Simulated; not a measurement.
InAs (zinc blende, F-43m), plane-wave PAW PBE, all energies at zero smearing, with the estimated change up to a 700 eV cutoff added, with one set of potentials and settings (totals compare only within such a set). Cell of 2 atoms (1 In, 1 As): -10454.546 eV.

```tsv
element	reference phase	E (eV/atom)
In	I4/mmm, 1 atoms in the cell	-5597.9156
As	R-3m, 2 atoms in the cell	-4856.1443
```

Formation energy per atom, worked out: (-10454.546 − 1×(-5597.9156) − 1×(-4856.1443))/2 = -0.243 eV/atom (-23 kJ per mol of atoms), at 0 K, without zero-point energy or fitted corrections.

Measured, for comparison: ΔH_f (eV/atom) -0.31 [room temperature; 298 K; as given in Yubo Zhang, Daniil A. Kitchaev, Julia Yang et al., npj Computational Materials (2018), doi:10.1038/s41524-018-0065-z] against -0.24. The calculation is for a static lattice.

The cell was relaxed with PBE under the symmetry of its start. The references are the lowest solids computed at this level, not always the standard phases.

Potentials: the earlier of the program's two PAW sets.
